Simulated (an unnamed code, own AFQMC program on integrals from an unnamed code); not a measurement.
# BNH4 (singlet): AFQMC on the coupled-cluster ladder at scale of all distances = 1.298, 6-31G, part 2 of 2

unnamed code, Gaussian basis, and an in-house AFQMC program on its integrals; all values are calculated; 6-31G, frozen cores.

### Step 9. CCSDT(Q) on RHF

in.yaml reads:

```yaml
crystal:
  periodic: [false, false, false]
  atoms:
    - {symbol: B, position_ang: [0.000000, 0.000000, 0.995768]}
    - {symbol: N, position_ang: [0.000000, 0.000000, -0.801923]}
    - {symbol: H, position_ang: [0.000000, 1.358881, 1.749146]}
    - {symbol: H, position_ang: [0.000000, -1.358881, 1.749146]}
    - {symbol: H, position_ang: [0.000000, 1.092074, -1.517458]}
    - {symbol: H, position_ang: [0.000000, -1.092074, -1.517458]}
basis:
  gaussian: {orbitals: 6-31G}
magnetization: {spin_polarized: false}
correlation: {method: ccsdt_q, electrons: outside_noble_gas}
```

Run with:

```console
$ dft run in.yaml --threads 1 --pin off --events-out ev --progress --plain --max-ram 1382MiB
```

Standard output:

```text
Functional definition: HF
  name "HF"
  cite "Fock, Z. Phys. 61, 126 (1930) doi:10.1007/BF01340294"
  parent pbe
  exchange = exact_x
  correlation = 0
635 factors; integrals over basis functions are off by at most 1.6e-7 eV
mean field evaluation 1: about -2207.9645 eV, gradient 2.5e1 eV
mean field evaluation 2: about -2207.9624 eV, gradient 2.5e1 eV
mean field evaluation 4: about -2209.7948 eV, gradient 2.4e0 eV
mean field evaluation 8: about -2209.8335 eV, gradient 7.0e-4 eV
mean field evaluation 16: about -2209.8354 eV, gradient 1.2e-1 eV
mean field -2209.83353014 eV, -81.2098843535 hartree, gradient 1.3e-6 eV, S^2 0.000000; 0 other end points of the search recorded, 0 dependent functions left out
2 core orbitals not correlated: weight in the atoms' cores, before any rotation towards them, 1.000 or more for the frozen orbitals, at most 0.000 for the correlated occupied ones
reference -2209.83353014 eV, -81.2098843535 hartree; 6, 6 occupied and 18, 18 virtual orbitals, 635 factors
second order -5.49655114 eV of doubles, -0.00000000 eV of singles
cycle   1  -5.79219748 eV  change   -3.0e-1 eV  update   1.2e-1
cycle   2  -6.25953756 eV  change   -4.7e-1 eV  update   6.1e-2
cycle   3  -6.62100927 eV  change   -3.6e-1 eV  update   4.4e-2
cycle   4  -6.62823862 eV  change   -7.2e-3 eV  update   1.8e-2
cycle   5  -6.64230411 eV  change   -1.4e-2 eV  update   1.2e-2
cycle   6  -6.64842054 eV  change   -6.1e-3 eV  update   3.6e-3
cycle   7  -6.64598214 eV  change    2.4e-3 eV  update   1.5e-3
cycle   8  -6.64521627 eV  change    7.7e-4 eV  update   5.3e-4
cycle   9  -6.64525183 eV  change   -3.6e-5 eV  update   2.2e-4
cycle  10  -6.64520915 eV  change    4.3e-5 eV  update   9.3e-5
cycle  11  -6.64512809 eV  change    8.1e-5 eV  update   3.8e-5
cycle  12  -6.64514163 eV  change   -1.4e-5 eV  update   1.8e-5
cycle  13  -6.64515445 eV  change   -1.3e-5 eV  update   6.6e-6
cycle  14  -6.64516490 eV  change   -1.0e-5 eV  update   3.6e-6
cycle  15  -6.64516592 eV  change   -1.0e-6 eV  update   9.9e-7
cycle  16  -6.64516618 eV  change   -2.6e-7 eV  update   4.2e-7
perturbative correction -0.02642892 eV, -0.0009712449 hartree
Total energy: -2216.50512524 eV, -81.4550609513 hartree
```

It took 1.3 s on 1 thread of Intel Xeon Platinum 8488C (Sapphire Rapids), shared host.

From the report: correlation -6.6716 eV; T1 0.038; largest double amplitude 0.10.

### Step 10. Phaseless AFQMC, CISD trial on RHF

It reads the integrals that the CCSD(T) run on this determinant wrote.

Run with:

```console
$ afqmc ham --method phaseless --trial cisd --walkers 70 --populations 1 --least-time 40 --time-step 0.005 --steps-per-block 50 --equilibration-blocks 40 --max-blocks 300 --target-error 0.00084 --factor-cut 1e-05 --seed 5324 --release-times 0.24,0.51,0.99,1.62,2.4 --release-step 0.03 --release-every 4 --taylor-order 6
```

Standard output:

```text
orbitals 24  electrons 6 6  factors 162 of 386
reference energy -81.20988164 Eh
CCSD correlation -0.23423197 Eh in 11 cycles, weight of the determinant in the CISD state 0.8409
energy of the start -81.444114 Eh
 block  time / (1/Eh)  mean weight  energy / Eh
     1     0.250  0.9996  -81.439536
     2     0.500  0.9992  -81.441354
     3     0.750  0.9985  -81.444484
     4     1.000  1.0018  -81.447315
     5     1.250  0.9990  -81.446195
     6     1.500  0.9992  -81.450176
     7     1.750  0.9993  -81.442506
     8     2.000  1.0026  -81.441495
     9     2.250  0.9994  -81.442804
    10     2.500  1.0007  -81.446711
    17     4.250  0.9992  -81.454308
    25     6.250  0.9990  -81.457947
    33     8.250  1.0002  -81.450121
    41    10.250  0.9993  -81.448101
    49    12.250  1.0012  -81.451640
    57    14.250  1.0006  -81.463406
    65    16.250  1.0009  -81.442075
    73    18.250  1.0003  -81.462487
    81    20.250  1.0020  -81.469374
    89    22.250  0.9986  -81.453598
    97    24.250  0.9995  -81.458906
   105    26.250  0.9985  -81.458560
   113    28.250  1.0018  -81.460434
   121    30.250  0.9987  -81.449966
   129    32.250  1.0008  -81.451167
   137    34.250  1.0012  -81.448507
   145    36.250  1.0001  -81.444366
   153    38.250  1.0009  -81.488655
   161    40.250  1.0004  -81.448171
   169    42.250  1.0011  -81.466909
   177    44.250  0.9994  -81.443111
   185    46.250  1.0008  -81.467256
   193    48.250  0.9998  -81.440320
   201    50.250  0.9996  -81.451788
   209    52.250  1.0004  -81.447078
   217    54.250  0.9979  -81.454789
   225    56.250  0.9979  -81.450999
   233    58.250  1.0009  -81.445733
   241    60.250  0.9987  -81.448203
   249    62.250  0.9995  -81.444598
   257    64.250  1.0003  -81.453610
   265    66.250  1.0017  -81.453895
   273    68.250  1.0019  -81.460474
   281    70.250  1.0006  -81.446663
   289    72.250  0.9997  -81.454070
   297    74.250  1.0026  -81.457095
   305    76.250  0.9989  -81.457460
   313    78.250  0.9998  -81.451251
   321    80.250  0.9998  -81.476264
   329    82.250  1.0006  -81.451653
   337    84.250  1.0007  -81.456440
blocks merged  error / Eh  count
     1  0.000579  300
     2  0.000728  150
     4  0.000894  75
     8  0.001028  37
    16  0.001235  18
    32  0.001253  9
released: time / (1/Eh)  energy / Eh  error  mean overlap
  0.24  -81.454947  0.000920  1.0008
  0.51  -81.454832  0.000830  0.9981
  0.99  -81.455946  0.000719  0.9811
  1.62  -81.454991  0.000793  0.9771
  2.40  -81.456427  0.000963  0.9578
energy -81.454587 +/- 0.001235 Eh
```

Hardware: 1 thread of Intel Xeon Platinum 8488C (Sapphire Rapids), shared host.

Energy -2216.4922 ± 0.0336 eV. Caveats: constraint bias not in the error.

### Step 11. Phaseless AFQMC, single-determinant trial on RHF (settings varied)

It reads the integrals that the CCSD(T) run on this determinant wrote.

Run with:

```console
$ afqmc ham --method phaseless --trial hf --walkers 20 --populations 1 --least-time 40 --time-step 0.01 --steps-per-block 25 --equilibration-blocks 24 --max-blocks 80 --target-error 0.00168 --factor-cut 0.0001 --seed 2661 --taylor-order 6
```

Standard output:

```text
orbitals 24  electrons 6 6  factors 132 of 386
reference energy -81.20988164 Eh
CCSD correlation -0.23423257 Eh in 11 cycles, weight of the determinant in the CISD state 0.8409
energy of the start -81.209882 Eh
 block  time / (1/Eh)  mean weight  energy / Eh
     1     0.250  1.0029  -81.292334
     2     0.500  1.0027  -81.349448
     3     0.750  1.0011  -81.380152
     4     1.000  1.0078  -81.404866
     5     1.250  0.9969  -81.412451
     6     1.500  0.9994  -81.378754
     7     1.750  1.0003  -81.472279
     8     2.000  0.9993  -81.445082
     9     2.250  0.9934  -81.484438
    10     2.500  0.9952  -81.476858
    11     2.750  0.9971  -81.427497
    13     3.250  0.9969  -81.378554
    15     3.750  1.0018  -81.463033
    17     4.250  1.0016  -81.479720
    19     4.750  1.0036  -81.414326
    21     5.250  0.9964  -81.418499
    23     5.750  1.0005  -81.472015
    25     6.250  0.9941  -81.459784
    27     6.750  0.9946  -81.380715
    29     7.250  0.9965  -81.443682
    31     7.750  0.9978  -81.413707
    33     8.250  1.0103  -81.441104
    35     8.750  1.0029  -81.413669
    37     9.250  0.9983  -81.367777
    39     9.750  1.0048  -81.406850
    41    10.250  0.9981  -81.486645
    43    10.750  0.9945  -81.482792
    45    11.250  1.0035  -81.474695
    47    11.750  1.0060  -81.466806
    49    12.250  1.0037  -81.507694
    51    12.750  0.9977  -81.555779
    53    13.250  0.9934  -81.508790
    55    13.750  0.9971  -81.466121
    57    14.250  0.9934  -81.430439
    59    14.750  0.9937  -81.343299
    61    15.250  1.0006  -81.349254
    63    15.750  1.0004  -81.370993
    65    16.250  1.0008  -81.359660
    67    16.750  1.0028  -81.459922
    69    17.250  0.9958  -81.454606
    71    17.750  0.9991  -81.630642
    73    18.250  0.9911  -81.503031
    75    18.750  1.0081  -81.662800
    77    19.250  0.9938  -81.465334
    79    19.750  0.9973  -81.468721
    81    20.250  0.9939  -81.411661
    83    20.750  1.0002  -81.477843
    85    21.250  1.0084  -81.515008
    87    21.750  0.9967  -81.387446
    89    22.250  0.9902  -81.475543
    91    22.750  0.9978  -81.472625
    93    23.250  0.9990  -81.390535
    95    23.750  0.9960  -81.448099
    97    24.250  1.0091  -81.488950
    99    24.750  1.0028  -81.417127
   101    25.250  0.9964  -81.417703
   103    25.750  0.9972  -81.554064
blocks merged  error / Eh  count
     1  0.007885  80
     2  0.009626  40
     4  0.012061  20
     8  0.014149  10
energy -81.456659 +/- 0.012061 Eh
```

Energy -2216.5486 ± 0.3282 eV. The run doesn't count as converged. Caveats: constraint bias not in the error; error not settled; error above the target.

### Step 12. UHF

in.yaml, as its differences from that of step 9:

```diff
@@ -11,3 +11,4 @@
   gaussian: {orbitals: 6-31G}
-magnetization: {spin_polarized: false}
-correlation: {method: ccsdt_q, electrons: outside_noble_gas}
+magnetization: {spin_polarized: true, initial_magnetization: 0}
+hamiltonian: {xc: hf}
+output: {orbitals: {seedname: orbitals}}
```

Run with:

```console
$ dft run in.yaml --threads 1 --pin off --events-out ev --progress --plain --max-ram 1382MiB
```

Standard output:

```text
Functional definition: HF
  name "HF"
  cite "Fock, Z. Phys. 61, 126 (1930) doi:10.1007/BF01340294"
  parent pbe
  exchange = exact_x
  correlation = 0
386 factors; integrals over basis functions are off by at most 2.9e-4 eV
mean field evaluation 1: about -2207.9645 eV, gradient 1.8e1 eV
mean field evaluation 2: about -2207.9623 eV, gradient 1.8e1 eV
mean field evaluation 4: about -2209.7946 eV, gradient 1.7e0 eV
mean field evaluation 8: about -2209.8335 eV, gradient 2.9e-3 eV
mean field -2209.83345637 eV, -81.2098816428 hartree, gradient 1.0e-5 eV, S^2 0.000000; 0 other end points of the search recorded, 0 dependent functions left out
reference -2209.83345637 eV, -81.2098816428 hartree; 8, 8 occupied and 18, 18 virtual orbitals, 386 factors
Total energy: -2209.83345637 eV, -81.2098816428 hartree
```

Wall time 0.15 s (1 thread of Intel Xeon Platinum 8488C (Sapphire Rapids), shared host).

From the report: ⟨S²⟩ of the determinant 0.000 (pure singlet: 0.00).

### Step 13. All levels side by side

On the RHF determinant, counted from CCSDT(Q) (a yardstick, not exact):

```csv
level,energy (eV),from CCSDT(Q) (kJ/mol),statistical error (kJ/mol)
HF,-2209.8335,+643.7,
MP2,-2215.3299,+113.4,
CCSD,-2216.2072,+28.7,
CCSD(T),-2216.4467,+5.6,
CCSDT(Q),-2216.5051,0.0,
"Phaseless AFQMC, CISD trial, step 0.005, 70 walkers",-2216.4922,+1.2,3.2
```

The functionals' totals stand on their own zeros and serve differences with other points: PBE -2222.959 eV; r2SCAN -2224.291 eV; PBE0 -2222.717 eV; B3LYP -2226.008 eV; wB97M-V -2224.268 eV; B2PLYP -2222.241 eV.

### Step 14. Results

What follows sums up all 2 parts.

| quantity | value |
| --- | --- |
| CCSD(T) on RHF from CCSDT(Q) | +5.6 kJ/mol |
| Phaseless AFQMC, CISD trial on RHF from CCSDT(Q) | +1.2 ± 3.2 kJ/mol |

What this shows: On RHF the phaseless walk with the CISD trial lies +1.2 kJ/mol from CCSDT(Q), within three error bars. Error bars are statistical and leave out the constraint, the time step and what remains of the start.
